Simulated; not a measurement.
# SiNH (singlet): PBE0, B3LYP, wB97M-V over a scan of the scale of all distances, 6-31G

How well do these functionals follow the top wave-function level for SiNH (singlet) over a scan of the scale of all distances?

Method: 6-31G, all electrons in the functionals; program: unnamed code, Gaussian basis.

The runs, in order: PBE0, B3LYP, wB97M-V, at 0.887; 1.000; 1.120; 1.322; 1.516; 1.769; 2.037; 2.369.

17 further runs of the same task are left out: 3 for a known fault of the program, 13 that didn't finish, 1 set aside as unsound or not needed.

## Step 1: The system

The geometry derives from a PBE0/def2-TZVP stationary point (not a proven minimum). All distances are scaled together.

3 atoms, charge 0, spin multiplicity 1.

Atoms are counted from 1 here; the program's logs count them from 0.

Bond lengths: Si1–N2 1.546 Å, N2–H3 1.000 Å. Angles: Si1–N2–H3 180.0°.

No dispersion term is added; wB97M-V holds VV10 nonlocal correlation. B3LYP takes the VWN-RPA correlation.

The geometry shown and the zero of energy belong to the point 1.000. The yardstick, FCI, and other wave-function levels (R restricted, U unrestricted, valence and pair active spaces) come from earlier runs.

## Step 2: PBE0, 0.887

in.yaml reads:

```yaml
crystal:
  periodic: [false, false, false]
  atoms:
    - {symbol: Si, position_ang: [0.000000, 0.000000, 1.209540]}
    - {symbol: N, position_ang: [0.000000, 0.000000, -0.161440]}
    - {symbol: H, position_ang: [0.000000, 0.000000, -1.048100]}
basis:
  gaussian: {orbitals: 6-31G}
hamiltonian: {xc: {name: PBE0}}
output: {orbitals: {seedname: orbitals}}
```

Command:

```bash
$ dft run in.yaml --threads 1 --pin off --events-out ev --progress --plain --max-ram 2393MiB
```

What it wrote, shortened:

```text
Functional definition: PBE0
  name "PBE0"
  cite "Adamo & Barone, J. Chem. Phys. 110, 6158 (1999) doi:10.1063/1.478522"
  cite "Perdew, Burke & Ernzerhof, Phys. Rev. Lett. 77, 3865 (1996) doi:10.1103/PhysRevLett.77.3865"
  parent pbe
[...]
307 factors; integrals over basis functions are off by at most 1.9e-4 eV
[...]
mean field -9374.17525822 eV, -344.4945866954 hartree, gradient 1.2e-5 eV, S^2 0.000000; 0 other end points of the search recorded, 0 dependent functions left out
reference -9374.17527615 eV, -344.4945873545 hartree; 11, 11 occupied and 13, 13 virtual orbitals, 307 factors
Total energy: -9374.17527615 eV, -344.4945873545 hartree
```

Run time: 2.3 s. Hardware: 1 thread of Intel Xeon at 2.50GHz, shared host.

## Step 3: PBE0, 1.000

in.yaml reads:

```yaml
crystal:
  periodic: [false, false, false]
  atoms:
    - {symbol: Si, position_ang: [0.000000, 0.000000, -1.363630]}
    - {symbol: N, position_ang: [0.000000, 0.000000, 0.182007]}
    - {symbol: H, position_ang: [0.000000, 0.000000, 1.181623]}
basis:
  gaussian: {orbitals: 6-31G}
hamiltonian: {xc: {name: PBE0}}
output: {orbitals: {seedname: orbitals}}
```

Same command.

What it wrote, shortened:

```text
Functional definition: PBE0
  name "PBE0"
  cite "Adamo & Barone, J. Chem. Phys. 110, 6158 (1999) doi:10.1063/1.478522"
  cite "Perdew, Burke & Ernzerhof, Phys. Rev. Lett. 77, 3865 (1996) doi:10.1103/PhysRevLett.77.3865"
  parent pbe
[...]
305 factors; integrals over basis functions are off by at most 2.4e-4 eV
[...]
mean field -9376.29688982 eV, -344.5725552185 hartree, gradient 8.0e-6 eV, S^2 0.000000; 0 other end points of the search recorded, 0 dependent functions left out
reference -9376.29690837 eV, -344.5725559003 hartree; 11, 11 occupied and 13, 13 virtual orbitals, 305 factors
Total energy: -9376.29690837 eV, -344.5725559003 hartree
```

Run time: 1.6 s. Hardware: 1 thread of Intel Xeon at 2.50GHz, shared host.

## Step 4: PBE0, 1.120

in.yaml reads:

```yaml
crystal:
  periodic: [false, false, false]
  atoms:
    - {symbol: Si, position_ang: [0.000000, 0.000000, -1.527266]}
    - {symbol: N, position_ang: [0.000000, 0.000000, 0.203848]}
    - {symbol: H, position_ang: [0.000000, 0.000000, 1.323418]}
basis:
  gaussian: {orbitals: 6-31G}
magnetization: {spin_polarized: true, initial_magnetization: 0}
hamiltonian: {xc: {name: PBE0}}
output: {orbitals: {seedname: orbitals}}
```

Launched as before.

What it wrote, shortened:

```text
Functional definition: PBE0
  name "PBE0"
  cite "Adamo & Barone, J. Chem. Phys. 110, 6158 (1999) doi:10.1063/1.478522"
  cite "Perdew, Burke & Ernzerhof, Phys. Rev. Lett. 77, 3865 (1996) doi:10.1103/PhysRevLett.77.3865"
  parent pbe
[...]
304 factors; integrals over basis functions are off by at most 2.7e-4 eV
[...]
mean field -9375.73286585 eV, -344.5518277198 hartree, gradient 4.4e-6 eV, S^2 0.000000; 1 other end points of the search recorded, 0 dependent functions left out
reference -9375.73288420 eV, -344.5518283944 hartree; 11, 11 occupied and 13, 13 virtual orbitals, 304 factors
Total energy: -9375.73288420 eV, -344.5518283944 hartree
```

Run time: 3.5 s. Hardware: 1 thread of Intel Xeon at 2.50GHz, shared host.

From the report: ⟨S²⟩ of the determinant 0.000 (pure singlet: 0.00).

From 1.000: +0.564 eV.

## Step 5: PBE0, 1.322

in.yaml reads:

```yaml
crystal:
  periodic: [false, false, false]
  atoms:
    - {symbol: Si, position_ang: [0.000000, 0.000000, 1.802719]}
    - {symbol: N, position_ang: [0.000000, 0.000000, -0.240613]}
    - {symbol: H, position_ang: [0.000000, 0.000000, -1.562106]}
basis:
  gaussian: {orbitals: 6-31G}
magnetization: {spin_polarized: true, initial_magnetization: 0}
hamiltonian: {xc: {name: PBE0}}
output: {orbitals: {seedname: orbitals}}
```

The command is unchanged.

What it wrote, shortened:

```text
Functional definition: PBE0
  name "PBE0"
  cite "Adamo & Barone, J. Chem. Phys. 110, 6158 (1999) doi:10.1063/1.478522"
  cite "Perdew, Burke & Ernzerhof, Phys. Rev. Lett. 77, 3865 (1996) doi:10.1103/PhysRevLett.77.3865"
  parent pbe
[...]
304 factors; integrals over basis functions are off by at most 2.5e-4 eV
[...]
mean field -9372.85250962 eV, -344.4459765808 hartree, gradient 1.9e-5 eV, S^2 0.675522; 6 other end points of the search recorded, 0 dependent functions left out
reference -9372.85252803 eV, -344.4459772574 hartree; 11, 11 occupied and 13, 13 virtual orbitals, 304 factors
Total energy: -9372.85252803 eV, -344.4459772574 hartree
```

Run time: 11 s. Hardware: 1 thread of Intel Xeon at 2.50GHz, shared host.

From the report: ⟨S²⟩ of the determinant 0.676 (pure singlet: 0.00). The determinant is far from a pure spin state, so its energy mixes those of several spin states (harmless only where they are near-degenerate, as at dissociation).

From 1.000: +3.444 eV.

## Step 6: PBE0, 1.516

in.yaml reads:

```yaml
crystal:
  periodic: [false, false, false]
  atoms:
    - {symbol: Si, position_ang: [0.000000, 0.000000, 2.067263]}
    - {symbol: N, position_ang: [0.000000, 0.000000, -0.275923]}
    - {symbol: H, position_ang: [0.000000, 0.000000, -1.791340]}
basis:
  gaussian: {orbitals: 6-31G}
magnetization: {spin_polarized: true, initial_magnetization: 0}
hamiltonian: {xc: {name: PBE0}}
output: {forces: true, orbitals: {seedname: orbitals}}
```

Same command.

What it wrote:

```text
Functional definition: PBE0
  name "PBE0"
  cite "Adamo & Barone, J. Chem. Phys. 110, 6158 (1999) doi:10.1063/1.478522"
  cite "Perdew, Burke & Ernzerhof, Phys. Rev. Lett. 77, 3865 (1996) doi:10.1103/PhysRevLett.77.3865"
  parent pbe
  parameter a = 0.25
  parameter kappa = 0.804
  parameter beta = 0.06672455060314922
  exchange = (1 - a)*pbe_x(kappa = kappa, mu = beta*pi^2/3) + a*exact_x
  correlation = pbe_c(beta = beta)
304 factors; integrals over basis functions are off by at most 2.6e-4 eV
mean field evaluation 1: about -9350.5917 eV, gradient 5.3e1 eV
mean field evaluation 2: about -9215.4880 eV, gradient 9.4e1 eV
mean field evaluation 4: about -9341.4598 eV, gradient 6.5e1 eV
mean field evaluation 8: about -9353.2736 eV, gradient 4.2e1 eV
mean field evaluation 16: about -9369.6065 eV, gradient 1.2e-5 eV
mean field evaluation 32: about -9369.9725 eV, gradient 3.6e-2 eV
mean field evaluation 64: about -9370.6046 eV, gradient 3.0e-2 eV
mean field evaluation 96: about -9370.0772 eV, gradient 3.3e0 eV
mean field -9370.60463999 eV, -344.3633688958 hartree, gradient 3.5e-5 eV, S^2 1.409123; 9 other end points of the search recorded, 0 dependent functions left out
the calculation of the forces begins
reference -9370.60466081 eV, -344.3633696606 hartree; 11, 11 occupied and 13, 13 virtual orbitals, 304 factors
Total energy: -9370.60466081 eV, -344.3633696606 hartree
Atom 0 at     0.000000     0.000000     2.067263 Å, force    -0.000000    -0.000000    -3.041637 eV/Å
Atom 1 at     0.000000     0.000000    -0.275923 Å, force     0.000000     0.000000    -1.725659 eV/Å
Atom 2 at     0.000000     0.000000    -1.791340 Å, force    -0.000000    -0.000000     4.767296 eV/Å
Dipole moment:     0.000000    -0.000000    -0.127577 e Å
```

Run time: 10 s. Hardware: 1 thread of Intel Xeon at 2.50GHz, shared host.

From the report: ⟨S²⟩ of the determinant 1.409 (pure singlet: 0.00). The determinant is far from a pure spin state, so its energy mixes those of several spin states (harmless only where they are near-degenerate, as at dissociation).

From 1.000: +5.692 eV.

The fields below are evaluated on a grid from the run's orbitals.

Frontier orbitals at PBE0/6-31G (alpha spin), with the share of their density that lies nearest to each atom:

| orbital | energy (eV) | lies on |
| --- | --- | --- |
| HOMO | -8.98 | N2 96 % |
| LUMO | -2.42 | H3 43 %; Si1 39 %; N2 18 % |

ELF in a plane through or near 3 of the atoms.

Ten even steps from '0' (0.00) to '9' (1.00):
```
0000000000000000001111000000
0000000000000000013443200000
0000000000000000025666421000
0000000000001110137787631000
0000000110011221137888742000
0000014652124542148998853100
0000058986346763247788863100
0000189999667884243115864100
0000299999777686221451564100
0000399999874166213870364100
0000399999873166213860364100
0000299999777586220651564100
0000189999667884233225864100
0000058986346763247778863100
0000014652124542148998853100
0000000110011220137888742000
0000000000001110137787631000
0000000000000000025666421000
0000000000000000013443200000
0000000000000000001111000000
```
The map spans 9.3 Å across and 5.2 Å up, centred on the molecule. Atoms in the plane (x, y in Å): Si1 (2.1, 0.0), N2 (-0.3, 0.0), H3 (-1.8, 0.0).

On the surface of density 0.002 e/bohr³ the electrostatic potential runs from -0.61 V near N2 to 1.70 V near H3.

The spin density lies nearest to N2 51 %; Si1 44 % (beta excess).

## Step 7: PBE0, 1.769

in.yaml reads:

```yaml
crystal:
  periodic: [false, false, false]
  atoms:
    - {symbol: Si, position_ang: [0.000000, 0.000000, 2.412261]}
    - {symbol: N, position_ang: [0.000000, 0.000000, -0.321970]}
    - {symbol: H, position_ang: [0.000000, 0.000000, -2.090291]}
basis:
  gaussian: {orbitals: 6-31G}
magnetization: {spin_polarized: true, initial_magnetization: 0}
hamiltonian: {xc: {name: PBE0}}
output: {forces: true, orbitals: {seedname: orbitals}}
```

The command is unchanged.

What it wrote:

```text
Functional definition: PBE0
  name "PBE0"
  cite "Adamo & Barone, J. Chem. Phys. 110, 6158 (1999) doi:10.1063/1.478522"
  cite "Perdew, Burke & Ernzerhof, Phys. Rev. Lett. 77, 3865 (1996) doi:10.1103/PhysRevLett.77.3865"
  parent pbe
  parameter a = 0.25
  parameter kappa = 0.804
  parameter beta = 0.06672455060314922
  exchange = (1 - a)*pbe_x(kappa = kappa, mu = beta*pi^2/3) + a*exact_x
  correlation = pbe_c(beta = beta)
304 factors; integrals over basis functions are off by at most 2.1e-4 eV
mean field evaluation 1: about -9340.3952 eV, gradient 5.8e1 eV
mean field evaluation 2: about -9168.6140 eV, gradient 8.3e1 eV
mean field evaluation 4: about -9331.0947 eV, gradient 6.9e1 eV
mean field evaluation 8: about -9366.4789 eV, gradient 2.0e-1 eV
mean field evaluation 16: about -9368.8390 eV, gradient 3.2e-1 eV
mean field evaluation 32: about -9368.8468 eV, gradient 9.3e-2 eV
mean field evaluation 64: about -9365.1305 eV, gradient 4.0e0 eV
mean field -9368.84718661 eV, -344.2987836752 hartree, gradient 4.2e-6 eV, S^2 2.127472; 3 other end points of the search recorded, 0 dependent functions left out
the calculation of the forces begins
reference -9368.84721093 eV, -344.2987845688 hartree; 11, 11 occupied and 13, 13 virtual orbitals, 304 factors
Total energy: -9368.84721093 eV, -344.2987845688 hartree
Atom 0 at     0.000000     0.000000     2.412261 Å, force     0.000000    -0.000000    -1.074237 eV/Å
Atom 1 at     0.000000     0.000000    -0.321970 Å, force    -0.000000     0.000000    -1.812203 eV/Å
Atom 2 at     0.000000     0.000000    -2.090291 Å, force     0.000000     0.000000     2.886440 eV/Å
Dipole moment:     0.000000     0.000000    -0.167748 e Å
```

Run time: 5.5 s. Hardware: 1 thread of Intel Xeon at 2.50GHz, shared host.

From the report: ⟨S²⟩ of the determinant 2.127 (pure singlet: 0.00). The determinant is far from a pure spin state, so its energy mixes those of several spin states (harmless only where they are near-degenerate, as at dissociation).

From 1.000: +7.450 eV.

## Step 8: PBE0, 2.037

in.yaml reads:

```yaml
crystal:
  periodic: [false, false, false]
  atoms:
    - {symbol: Si, position_ang: [0.000000, 0.000000, 2.777714]}
    - {symbol: N, position_ang: [0.000000, 0.000000, -0.370748]}
    - {symbol: H, position_ang: [0.000000, 0.000000, -2.406966]}
basis:
  gaussian: {orbitals: 6-31G}
magnetization: {spin_polarized: true, initial_magnetization: 0}
hamiltonian: {xc: {name: PBE0}}
output: {forces: true, orbitals: {seedname: orbitals}}
```

The command is unchanged.

What it wrote:

```text
Functional definition: PBE0
  name "PBE0"
  cite "Adamo & Barone, J. Chem. Phys. 110, 6158 (1999) doi:10.1063/1.478522"
  cite "Perdew, Burke & Ernzerhof, Phys. Rev. Lett. 77, 3865 (1996) doi:10.1103/PhysRevLett.77.3865"
  parent pbe
  parameter a = 0.25
  parameter kappa = 0.804
  parameter beta = 0.06672455060314922
  exchange = (1 - a)*pbe_x(kappa = kappa, mu = beta*pi^2/3) + a*exact_x
  correlation = pbe_c(beta = beta)
304 factors; integrals over basis functions are off by at most 2.2e-4 eV
mean field evaluation 1: about -9331.7393 eV, gradient 6.2e1 eV
mean field evaluation 2: about -9136.4074 eV, gradient 6.7e1 eV
mean field evaluation 4: about -9203.4582 eV, gradient 1.2e2 eV
mean field evaluation 8: about -9364.1442 eV, gradient 1.3e0 eV
mean field evaluation 16: about -9364.6465 eV, gradient 2.0e0 eV
mean field evaluation 32: about -9366.7385 eV, gradient 1.9e-2 eV
mean field evaluation 64: about -9368.1336 eV, gradient 1.2e-8 eV
mean field evaluation 96: about -9362.3184 eV, gradient 9.1e0 eV
mean field evaluation 128: about -9365.3652 eV, gradient 5.2e0 eV
mean field evaluation 160: about -9366.2677 eV, gradient 1.5e-1 eV
mean field evaluation 192: about -9362.3155 eV, gradient 1.1e1 eV
mean field evaluation 224: about -9366.2481 eV, gradient 6.3e-4 eV
mean field -9368.13362670 eV, -344.2725608322 hartree, gradient 2.5e-8 eV, S^2 2.560664; 13 other end points of the search recorded, 0 dependent functions left out
the calculation of the forces begins
reference -9368.13365374 eV, -344.2725618259 hartree; 11, 11 occupied and 13, 13 virtual orbitals, 304 factors
Total energy: -9368.13365374 eV, -344.2725618259 hartree
Atom 0 at     0.000000     0.000000     2.777714 Å, force    -0.000000     0.000000    -0.400459 eV/Å
Atom 1 at     0.000000     0.000000    -0.370748 Å, force     0.000000    -0.000000    -0.550636 eV/Å
Atom 2 at     0.000000     0.000000    -2.406966 Å, force    -0.000000     0.000000     0.951095 eV/Å
Dipole moment:     0.000000    -0.000000     0.143563 e Å
```

Run time: 21 s. Hardware: 1 thread of Intel Xeon at 2.50GHz, shared host.

From the report: ⟨S²⟩ of the determinant 2.561 (pure singlet: 0.00). The determinant is far from a pure spin state, so its energy mixes those of several spin states (harmless only where they are near-degenerate, as at dissociation).

From 1.000: +8.163 eV.

The fields below are evaluated on a grid from the run's orbitals.

Frontier orbitals at PBE0/6-31G (alpha spin), with the share of their density that lies nearest to each atom:

| orbital | energy (eV) | lies on |
| --- | --- | --- |
| HOMO | -9.25 | N2 81 %; H3 10 %; Si1 9 % |
| LUMO | -2.80 | Si1 99 % |

ELF in a plane through or near 3 of the atoms.

Values, 10 rows by 14 columns:
```
0.00 0.00 0.00 0.00 0.00 0.00 0.00 0.00 0.00 0.00 0.00 0.00 0.00 0.00
0.00 0.00 0.00 0.01 0.01 0.00 0.02 0.01 0.01 0.03 0.01 0.02 0.04 0.01
0.00 0.00 0.01 0.46 0.26 0.02 0.20 0.12 0.02 0.18 0.12 0.18 0.22 0.06
0.00 0.00 0.53 1.00 0.83 0.15 0.70 0.62 0.07 0.67 0.31 0.60 0.70 0.33
0.00 0.00 0.94 1.00 0.99 0.33 0.68 0.83 0.14 0.88 0.48 0.22 0.90 0.58
0.00 0.00 0.96 1.00 0.99 0.37 0.36 0.74 0.16 0.89 0.70 0.23 0.92 0.62
0.00 0.00 0.83 1.00 0.95 0.25 0.83 0.79 0.11 0.82 0.11 0.44 0.83 0.48
0.00 0.00 0.13 0.93 0.59 0.06 0.45 0.35 0.04 0.41 0.28 0.41 0.46 0.17
0.00 0.00 0.00 0.22 0.13 0.01 0.11 0.06 0.01 0.11 0.06 0.10 0.14 0.03
0.00 0.00 0.00 0.00 0.00 0.00 0.00 0.00 0.00 0.01 0.00 0.00 0.01 0.00
```
The map spans 10.8 Å across and 5.2 Å up, centred on the molecule. Atoms in the plane (x, y in Å): Si1 (2.8, 0.0), N2 (-0.4, 0.0), H3 (-2.4, 0.0).

On the surface of density 0.002 e/bohr³ the electrostatic potential runs from -0.40 V near N2 to 2.49 V near Si1.

The spin density lies nearest to N2 51 %; Si1 34 % (beta excess); H3 15 % (beta excess).

## Step 9: PBE0, 2.369

in.yaml reads:

```yaml
crystal:
  periodic: [false, false, false]
  atoms:
    - {symbol: Si, position_ang: [0.000000, 0.000000, 3.230439]}
    - {symbol: N, position_ang: [0.000000, 0.000000, -0.431175]}
    - {symbol: H, position_ang: [0.000000, 0.000000, -2.799265]}
basis:
  gaussian: {orbitals: 6-31G}
magnetization: {spin_polarized: true, initial_magnetization: 0}
hamiltonian: {xc: {name: PBE0}}
output: {forces: true, orbitals: {seedname: orbitals}}
```

The command is unchanged.

What it wrote:

```text
Functional definition: PBE0
  name "PBE0"
  cite "Adamo & Barone, J. Chem. Phys. 110, 6158 (1999) doi:10.1063/1.478522"
  cite "Perdew, Burke & Ernzerhof, Phys. Rev. Lett. 77, 3865 (1996) doi:10.1103/PhysRevLett.77.3865"
  parent pbe
  parameter a = 0.25
  parameter kappa = 0.804
  parameter beta = 0.06672455060314922
  exchange = (1 - a)*pbe_x(kappa = kappa, mu = beta*pi^2/3) + a*exact_x
  correlation = pbe_c(beta = beta)
304 factors; integrals over basis functions are off by at most 2.4e-4 eV
mean field evaluation 1: about -9322.2961 eV, gradient 6.8e1 eV
mean field evaluation 2: about -9115.5736 eV, gradient 6.0e1 eV
mean field evaluation 4: about -9183.6070 eV, gradient 1.2e2 eV
mean field evaluation 8: about -9362.2819 eV, gradient 1.2e0 eV
mean field evaluation 16: about -9362.6622 eV, gradient 2.6e-2 eV
mean field evaluation 32: about -9366.1896 eV, gradient 7.7e-4 eV
mean field evaluation 64: about -9367.7816 eV, gradient 6.3e-3 eV
mean field evaluation 96: about -9367.7816 eV, gradient 2.6e-6 eV
mean field -9367.78157525 eV, -344.2596231801 hartree, gradient 4.0e-6 eV, S^2 2.832388; 5 other end points of the search recorded, 0 dependent functions left out
the calculation of the forces begins
reference -9367.78160298 eV, -344.2596241990 hartree; 11, 11 occupied and 13, 13 virtual orbitals, 304 factors
Total energy: -9367.78160298 eV, -344.2596241990 hartree
Atom 0 at     0.000000     0.000000     3.230439 Å, force     0.000000    -0.000000    -0.174207 eV/Å
Atom 1 at     0.000000     0.000000    -0.431175 Å, force    -0.000000     0.000000    -0.216464 eV/Å
Atom 2 at     0.000000     0.000000    -2.799265 Å, force     0.000000    -0.000000     0.390671 eV/Å
Dipole moment:     0.000000     0.000000     0.064780 e Å
```

It took 14 s on 1 thread of Intel Xeon at 2.50GHz, shared host.

From the report: ⟨S²⟩ of the determinant 2.832 (pure singlet: 0.00). The determinant is far from a pure spin state, so its energy mixes those of several spin states (harmless only where they are near-degenerate, as at dissociation).

From 1.000: +8.515 eV.

Orbitals, density, ELF and potential are computed afterwards from the orbital file.

Frontier orbitals at PBE0/6-31G (alpha spin), with the share of their density that lies nearest to each atom:

| orbital | energy (eV) | lies on |
| --- | --- | --- |
| HOMO-1 | -9.63 | N2 99 % |
| HOMO | -9.56 | N2 91 % |
| LUMO | -2.71 | Si1 99 % |

ELF in a plane through or near 3 of the atoms.

Ten even steps from '0' (0.00) to '9' (1.00):
```
0000000000000000000000000000
0000000000000000000000000000
0000000000000000000000000000
0000003400001100001100011100
0000036620012210002211122100
0000289940035431014432344310
0000699970157762016742477630
0001999981378874028820288751
0003999991486786028816179862
0004999991581386139748569862
0004999991582286139747569862
0003999991486786028816179862
0001999981378874028821288751
0000699970157762016742477530
0000289940035431014432344310
0000026710012210002211122100
0000003400001100001100011100
0000000000000000000000000000
0000000000000000000000000000
0000000000000000000000000000
```
The map spans 11.7 Å across and 5.2 Å up, centred on the molecule. Atoms in the plane (x, y in Å): Si1 (3.2, 0.0), N2 (-0.4, 0.0), H3 (-2.8, 0.0).

On the surface of density 0.002 e/bohr³ the electrostatic potential runs from -0.37 V near N2 to 2.39 V near Si1.

The spin density lies nearest to N2 51 %; Si1 33 % (beta excess); H3 16 % (beta excess).

## Step 10: B3LYP, 0.887

in.yaml reads:

```yaml
crystal:
  periodic: [false, false, false]
  atoms:
    - {symbol: Si, position_ang: [0.000000, 0.000000, 1.209540]}
    - {symbol: N, position_ang: [0.000000, 0.000000, -0.161440]}
    - {symbol: H, position_ang: [0.000000, 0.000000, -1.048100]}
basis:
  gaussian: {orbitals: 6-31G}
hamiltonian: {xc: {name: B3LYP}}
```

Same command.

What it wrote, shortened:

```text
Functional definition: B3LYP
  name "B3LYP"
  cite "Stephens, Devlin, Chabalowski & Frisch, J. Phys. Chem. 98, 11623 (1994) doi:10.1021/j100096a001"
  cite "Becke, Phys. Rev. A 38, 3098 (1988) doi:10.1103/PhysRevA.38.3098"
  cite "Lee, Yang & Parr, Phys. Rev. B 37, 785 (1988) doi:10.1103/PhysRevB.37.785"
  cite "Vosko, Wilk & Nusair, Can. J. Phys. 58, 1200 (1980) doi:10.1139/p80-159"
[...]
307 factors; integrals over basis functions are off by at most 1.9e-4 eV
[...]
mean field -9379.88835119 eV, -344.7045389896 hartree, gradient 1.3e-5 eV, S^2 0.000000; 0 other end points of the search recorded, 0 dependent functions left out
reference -9379.88851496 eV, -344.7045450081 hartree; 11, 11 occupied and 13, 13 virtual orbitals, 307 factors
Total energy: -9379.88851496 eV, -344.7045450081 hartree
```

Wall time 2.3 s (1 thread of Intel Xeon at 2.50GHz, shared host).

(Part 1 of 3 ends here.)
